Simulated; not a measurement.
Task: Te (trigonal Se type, P3_121) is relaxed with PBE+D3(BJ) (plane waves, PAW). What lattice parameters of the conventional cell result?

Result: a = 4.314 Å, c = 5.973 Å.

Task: Give the free coordinates with the occupied sites.

Result: In one choice of origin and axes:

```
atom  site  symmetry       x       y       z
----  ----  --------  ------  ------  ------
Te      3a       .2.  0.7151  0.7151  0.0000
```

Task: Is it a metal or does it have a gap at this level?

Result: No gap at this level.

Measured, for comparison: gap (eV) 0.33 [compiled measured gap; temperature not stated; as given in Manish Kothakonda, Aaron D. Kaplan, Eric B. Isaacs et al., ACS Materials Au (2022), arXiv:2208.02841] against 0.00 (no spin–orbit coupling). The calculation is for a static lattice.

The cell was relaxed with PBE+D3(BJ) under the symmetry of its start. Scalar-relativistic: spin–orbit coupling is off unless named, which matters more the heavier the elements.

Potentials: the later of the program's two PAW sets.
